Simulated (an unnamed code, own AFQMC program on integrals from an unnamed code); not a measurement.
# CH₂B (doublet): AFQMC on the coupled-cluster ladder at distance B1–C2 = 1.382 Å, cc-pVDZ, part 2 of 2

unnamed code, Gaussian basis, and an in-house AFQMC program on its integrals; all values are calculated; cc-pVDZ, frozen cores. Earlier steps stand in the parts before.

## (13) CCSD(T) on UHF

in.yaml reads:

```yaml
crystal:
  periodic: [false, false, false]
  atoms:
    - {symbol: B, position_ang: [0.000000, 0.000000, 0.826501]}
    - {symbol: C, position_ang: [0.000000, 0.000000, -0.555344]}
    - {symbol: H, position_ang: [0.000000, -0.925158, -1.123694]}
    - {symbol: H, position_ang: [0.000000, 0.925158, -1.123694]}
basis:
  gaussian: {orbitals: cc-pVDZ}
magnetization: {spin_polarized: true, initial_magnetization: 1}
correlation: {method: ccsd_t, electrons: outside_noble_gas, hamiltonian_folder: ham}
```

Run with:

```console
$ dft run in.yaml --threads 1 --pin off --events-out ev --progress --plain --max-ram 1382MiB
```

The program printed (excerpt; [...] marks lines left out):

```text
Functional definition: HF
  name "HF"
  cite "Fock, Z. Phys. 61, 126 (1930) doi:10.1007/BF01340294"
  parent pbe
[...]
350 factors; integrals over basis functions are off by at most 9.2e-4 eV
[...]
mean field -1730.25132932 eV, -63.5855635460 hartree, gradient 1.8e-6 eV, S^2 0.921526; 12 other end points of the search recorded, 0 dependent functions left out
determinant -1730.25132932 eV, -63.5855635460 hartree, with singles and doubles -1735.91010123 eV, -63.7935195781 hartree
determinant -1729.54111343 eV, -63.5594635936 hartree, with singles and doubles -1734.93626235 eV, -63.7577316594 hartree
determinant -1729.43619736 eV, -63.5556079990 hartree, with singles and doubles -1734.97138958 eV, -63.7590225611 hartree
determinant -1728.62596128 eV, -63.5258323724 hartree, with singles and doubles -1733.33122518 eV, -63.6987476313 hartree
determinant -1727.50304203 eV, -63.4845658508 hartree, with singles and doubles -1733.06937946 eV, -63.6891249786 hartree
determinant -1727.34202008 eV, -63.4786484035 hartree, with singles and doubles -1733.03951690 eV, -63.6880275497 hartree
2 core orbitals not correlated: weight in the atoms' cores, before any rotation towards them, 1.000 or more for the frozen orbitals, at most 0.000 for the correlated occupied ones
reference -1730.25132932 eV, -63.5855635460 hartree; 5, 4 occupied and 31, 32 virtual orbitals, 350 factors
second order -4.82386138 eV of doubles, -0.00000000 eV of singles
cycle   1  -5.66024651 eV  change   -1.5e-3 eV  update   2.2e-3
[...]
cycle   8  -5.66321192 eV  change   -6.3e-6 eV  update   5.3e-6
perturbative correction -0.20691852 eV, -0.0076041153 hartree
Total energy: -1736.12145976 eV, -63.8012868607 hartree
```

It took 1.7 s on 1 thread of AMD EPYC 9R14 (Zen 4), shared host.

From the report: ⟨S²⟩ of the determinant 0.922 (pure doublet: 0.75); correlation -5.8701 eV; T1 0.046; largest double amplitude 0.12.

This run also writes the integrals to the folder ham.

## (14) CCSDT(Q) on UHF

Edit in.yaml of step 13 so:

```diff
@@ -10,2 +10,2 @@
 magnetization: {spin_polarized: true, initial_magnetization: 1}
-correlation: {method: ccsd_t, electrons: outside_noble_gas, hamiltonian_folder: ham}
+correlation: {method: ccsdt_q, electrons: outside_noble_gas}
```

The command is unchanged.

The program printed (excerpt; [...] marks lines left out):

```text
Functional definition: HF
  name "HF"
  cite "Fock, Z. Phys. 61, 126 (1930) doi:10.1007/BF01340294"
  parent pbe
[...]
703 factors; integrals over basis functions are off by at most 1.8e-7 eV
[...]
mean field -1730.25134632 eV, -63.5855641709 hartree, gradient 1.8e-6 eV, S^2 0.921526; 12 other end points of the search recorded, 0 dependent functions left out
determinant -1730.25134632 eV, -63.5855641709 hartree, with singles and doubles -1735.91010838 eV, -63.7935198410 hartree
determinant -1729.54112607 eV, -63.5594640581 hartree, with singles and doubles -1734.93626246 eV, -63.7577316633 hartree
determinant -1729.43620867 eV, -63.5556084148 hartree, with singles and doubles -1734.97139211 eV, -63.7590226542 hartree
determinant -1728.62597608 eV, -63.5258329161 hartree, with singles and doubles -1733.33122878 eV, -63.6987477636 hartree
determinant -1727.50305900 eV, -63.4845664745 hartree, with singles and doubles -1733.06937867 eV, -63.6891249496 hartree
determinant -1727.34203684 eV, -63.4786490194 hartree, with singles and doubles -1733.03952064 eV, -63.6880276871 hartree
2 core orbitals not correlated: weight in the atoms' cores, before any rotation towards them, 1.000 or more for the frozen orbitals, at most 0.000 for the correlated occupied ones
reference -1730.25134632 eV, -63.5855641709 hartree; 5, 4 occupied and 31, 32 virtual orbitals, 703 factors
second order -4.82387400 eV of doubles, -0.00000000 eV of singles
cycle   1  -5.26988162 eV  change   -4.5e-1 eV  update   8.3e-2
[...]
cycle  17  -5.90416277 eV  change    6.7e-7 eV  update   1.1e-6
perturbative correction -0.01465159 eV, -0.0005384362 hartree
Total energy: -1736.17016068 eV, -63.8030765867 hartree
```

Wall time 9 s (1 thread of AMD EPYC 9R14 (Zen 4), shared host).

From the report: ⟨S²⟩ of the determinant 0.922 (pure doublet: 0.75); correlation -5.9188 eV; T1 0.049; largest double amplitude 0.13.

## (15) Phaseless AFQMC, CISD trial on UHF

It reads the integrals that the CCSD(T) run on this determinant wrote.

Run with:

```console
$ afqmc ham --method phaseless --trial cisd --walkers 60 --populations 1 --least-time 40 --time-step 0.005 --steps-per-block 50 --equilibration-blocks 28 --max-blocks 300 --target-error 0.00036 --factor-cut 1e-05 --start spin_pure --seed 6430 --release-times 0.24,0.51,0.99,1.62,2.4 --release-step 0.03 --release-every 4 --taylor-order 6
```

The program printed:

```text
orbitals 36  electrons 5 4  factors 284 of 350
reference energy -63.58556355 Eh
CCSD correlation -0.20811920 Eh in 13 cycles, weight of the determinant in the CISD state 0.8620
energy of the start -63.785914 Eh
 block  time / (1/Eh)  mean weight  energy / Eh
     1     0.250  0.9993  -63.788697
     2     0.500  0.9999  -63.793060
     3     0.750  1.0010  -63.794900
     4     1.000  1.0012  -63.794068
     5     1.250  1.0014  -63.795934
     6     1.500  1.0022  -63.797205
     7     1.750  0.9995  -63.801855
     8     2.000  1.0018  -63.802480
     9     2.250  0.9981  -63.806137
    10     2.500  0.9989  -63.807298
    17     4.250  1.0004  -63.794892
    25     6.250  0.9992  -63.800784
    33     8.250  1.0017  -63.800601
    41    10.250  0.9976  -63.812778
    49    12.250  0.9992  -63.800397
    57    14.250  0.9992  -63.801452
    65    16.250  0.9983  -63.797688
    73    18.250  1.0010  -63.803232
    81    20.250  1.0014  -63.797770
    89    22.250  1.0001  -63.800879
    97    24.250  0.9994  -63.796620
   105    26.250  0.9986  -63.803292
   113    28.250  1.0005  -63.810520
   121    30.250  1.0010  -63.801944
   129    32.250  0.9987  -63.800715
   137    34.250  0.9996  -63.799325
   145    36.250  0.9998  -63.799125
   153    38.250  1.0006  -63.797292
   161    40.250  1.0001  -63.806115
   169    42.250  1.0012  -63.800016
   177    44.250  0.9967  -63.807098
   185    46.250  0.9997  -63.801471
   193    48.250  1.0001  -63.800234
   201    50.250  1.0030  -63.796497
   209    52.250  1.0001  -63.802716
   217    54.250  0.9997  -63.803107
   225    56.250  0.9999  -63.805121
   233    58.250  1.0004  -63.801125
   241    60.250  1.0031  -63.800016
   249    62.250  0.9980  -63.803270
   257    64.250  0.9986  -63.797918
   265    66.250  0.9997  -63.800014
   273    68.250  1.0011  -63.805750
   281    70.250  1.0003  -63.809411
   289    72.250  0.9984  -63.800986
   297    74.250  1.0009  -63.804498
   305    76.250  1.0020  -63.800069
   313    78.250  0.9994  -63.800889
   321    80.250  1.0018  -63.811329
blocks merged  error / Eh  count
     1  0.000301  300
     2  0.000378  150
     4  0.000445  75
     8  0.000514  37
    16  0.000497  18
    32  0.000402  9
released: time / (1/Eh)  energy / Eh  error  mean overlap
  0.24  -63.802859  0.000435  0.9995
  0.51  -63.803011  0.000305  1.0052
  0.99  -63.802100  0.000391  1.0201
  1.62  -63.801662  0.000478  1.0296
  2.40  -63.802131  0.000520  1.0478
energy -63.802744 +/- 0.000514 Eh
```

Energy -1736.1611 ± 0.0140 eV. Caveats: constraint bias not in the error.

## (16) Phaseless AFQMC, single-determinant trial on UHF

It reads the integrals that the CCSD(T) run on this determinant wrote.

Run with:

```console
$ afqmc ham --method phaseless --trial hf --walkers 120 --populations 1 --least-time 40 --time-step 0.005 --steps-per-block 20 --equilibration-blocks 112 --max-blocks 600 --target-error 0.00108 --factor-cut 1e-05 --start spin_pure --seed 1692 --taylor-order 6
```

The program printed:

```text
orbitals 36  electrons 5 4  factors 284 of 350
reference energy -63.58556355 Eh
CCSD correlation -0.20811920 Eh in 13 cycles, weight of the determinant in the CISD state 0.8620
energy of the start -63.589949 Eh
 block  time / (1/Eh)  mean weight  energy / Eh
     1     0.100  1.0023  -63.633524
     2     0.200  1.0015  -63.666456
     3     0.300  1.0012  -63.696285
     4     0.400  1.0020  -63.714463
     5     0.500  1.0031  -63.730528
     6     0.600  1.0008  -63.738100
     7     0.700  1.0008  -63.753637
     8     0.800  1.0002  -63.760751
     9     0.900  0.9996  -63.764789
    10     1.000  0.9991  -63.767036
    18     1.800  0.9998  -63.774149
    35     3.500  1.0023  -63.779084
    52     5.200  1.0016  -63.833882
    69     6.900  1.0004  -63.834808
    86     8.600  0.9997  -63.805022
   103    10.300  0.9994  -63.794332
   120    12.000  0.9985  -63.776386
   137    13.700  0.9998  -63.823947
   154    15.400  1.0011  -63.796581
   171    17.100  1.0015  -63.808884
   188    18.800  1.0002  -63.804475
   205    20.500  1.0013  -63.804212
   222    22.200  1.0009  -63.795169
   239    23.900  0.9994  -63.798413
   256    25.600  0.9995  -63.804841
   273    27.300  0.9993  -63.829712
   290    29.000  0.9997  -63.788612
   307    30.700  0.9968  -63.819982
   324    32.400  1.0009  -63.786878
   341    34.100  0.9995  -63.817162
   358    35.800  0.9991  -63.795283
   375    37.500  1.0000  -63.788895
   392    39.200  1.0010  -63.820271
   409    40.900  0.9981  -63.814530
   426    42.600  1.0014  -63.801393
   443    44.300  1.0002  -63.834364
   460    46.000  0.9989  -63.807194
   477    47.700  0.9999  -63.819739
   494    49.400  1.0023  -63.813078
   511    51.100  1.0003  -63.796328
   528    52.800  0.9987  -63.802363
   545    54.500  0.9975  -63.795673
   562    56.200  1.0011  -63.804899
   579    57.900  0.9992  -63.798872
   596    59.600  1.0008  -63.790412
   613    61.300  0.9992  -63.804208
   630    63.000  1.0022  -63.842380
   647    64.700  1.0006  -63.844634
   664    66.400  0.9994  -63.788574
   681    68.100  0.9997  -63.825855
   698    69.800  0.9998  -63.812827
blocks merged  error / Eh  count
     1  0.000813  600
     2  0.001088  300
     4  0.001420  150
     8  0.001817  75
    16  0.002196  37
    32  0.002869  18
    64  0.002657  9
energy -63.805755 +/- 0.002869 Eh
```

Energy -1736.2430 ± 0.0781 eV. The run doesn't count as converged. Caveats: constraint bias not in the error; error not settled; error above the target.

## (17) Free-projection AFQMC, CISD trial on UHF

It reads the integrals that the CCSD(T) run on this determinant wrote.

Run with:

```console
$ afqmc ham --method free --trial cisd --walkers 60 --time-step 0.03 --max-blocks 80 --target-error 0.00036 --factor-cut 1e-05 --seed 8361 --times 0,0.3,0.6,1.2,1.8,2.4,3.6,4.8,6 --taylor-order 8
```

The program printed:

```text
orbitals 36  electrons 5 4  factors 284 of 350
reference energy -63.58556355 Eh
CCSD correlation -0.20811920 Eh in 13 cycles, weight of the determinant in the CISD state 0.8620
repeat  energy at the last time / Eh  error
    10  -63.808146  0.003225
    20  -63.806187  0.001681
    30  -63.807353  0.001965
    40  -63.805972  0.001571
    50  -63.805609  0.001402
    60  -63.805573  0.001319
    70  -63.805323  0.001231
    80  -63.804577  0.001114
time / (1/Eh)  energy / Eh  error  mean overlap
  0.00  -63.793757  0.000174  1.1607
  0.30  -63.799188  0.000255  1.1459
  0.60  -63.801152  0.000294  1.1431
  1.20  -63.802474  0.000323  1.1335
  1.80  -63.803143  0.000391  1.1217
  2.40  -63.802789  0.000457  1.1410
  3.60  -63.803943  0.000655  1.1165
  4.80  -63.802757  0.000908  1.1596
  6.00  -63.804577  0.001114  1.1589
energy -63.804577 +/- 0.001114 Eh
```

Energy -1736.2110 ± 0.0303 eV. The run doesn't count as converged. Caveats: remainder of the start not in the error; start is not spin pure; error above the target.

## (18) All levels side by side

On the ROHF determinant, counted from CCSDT(Q) (a yardstick, not exact):

```csv
level,energy (eV),from CCSDT(Q) (meV),statistical error (meV)
HF,-1730.0919,+6076.7,
MP2,-1735.2187,+949.9,
CCSD,-1735.9138,+254.8,
CCSD(T),-1736.1284,+40.2,
CCSDT(Q),-1736.1686,0.0,
"Phaseless AFQMC, CISD trial, step 0.005, 60 walkers",-1736.1357,+32.9,14.9
"Free-projection AFQMC, CISD trial, step 0.03, 60 walkers",-1736.1568,+11.8,23.9
```

On the UHF determinant, counted from CCSDT(Q) (a yardstick, not exact):

| level | energy (eV) | from CCSDT(Q) (meV) | statistical error (meV) |
| --- | --- | --- | --- |
| HF | -1730.2513 | +5918.8 |  |
| MP2 | -1735.0752 | +1095.0 |  |
| CCSD | -1735.9145 | +255.6 |  |
| CCSD(T) | -1736.1215 | +48.7 |  |
| CCSDT(Q) | -1736.1702 | 0.0 |  |
| Phaseless AFQMC, CISD trial, step 0.005, 60 walkers | -1736.1611 | +9.0 | 14.0 |

The functionals' totals stand on their own zeros and serve differences with other points: PBE -1738.820 eV; r2SCAN -1740.454 eV; PBE0 -1739.158 eV; B3LYP -1741.678 eV; wB97M-V -1740.449 eV; B2PLYP -1739.432 eV.

## (19) What came out

This closing draws on all 2 parts.

| quantity | value |
| --- | --- |
| CCSD(T) on ROHF from CCSDT(Q) | +40.2 meV |
| Phaseless AFQMC, CISD trial on ROHF from CCSDT(Q) | +32.9 ± 14.9 meV |
| Free-projection AFQMC, CISD trial on ROHF from CCSDT(Q) | +11.8 ± 23.9 meV |
| CCSD(T) on UHF from CCSDT(Q) | +48.7 meV |
| Phaseless AFQMC, CISD trial on UHF from CCSDT(Q) | +9.0 ± 14.0 meV |

In words: On ROHF the phaseless walk with the CISD trial lies +32.9 meV from CCSDT(Q), within three error bars. Free projection has no constraint; at the last time it gives +11.8 ± 23.9 meV. On UHF the phaseless walk with the CISD trial lies +9.0 meV from CCSDT(Q), within three error bars. Error bars are statistical and leave out the constraint, the time step and what remains of the start.
